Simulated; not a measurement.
Results of r²SCANh (PAW) for zinc-blende HgS (metastable phase).

Settings: plane-wave cutoff 520 eV, 8×8×8 k mesh, Fermi–Dirac smearing 0.01 eV, scalar-relativistic PAW data made under PBE.

The volume scan:

```tsv
V (Å³/atom)	E − E_lowest (meV/atom)	P (GPa)
24.536	13.47	3.53
25.182	3.17	1.63
25.489	0.84	0.82
25.827	0.00	-0.01
26.473	2.99	-1.44
27.119	11.31	-2.67
```

Problem. Fit the third-order Birch–Murnaghan equation and give B0 and B′.

Solution. V0 = 25.822 Å³/atom, B0 = 61.1 GPa, B′ = 4.8 (fit to the energies at full precision).

Measured, for comparison: equilibrium volume per atom 24.91 Å³/atom (295 K, not corrected to a static lattice; as tabulated in Cardona et al. (2009), arXiv:0908.2634). Computed (rounded) less measured: equilibrium volume per atom +3.7 %.

Spin–orbit coupling is not included; it can shift volumes and moduli of such heavy elements.

Static lattice: no zero-point or thermal effects.

The program is a first-principles code.
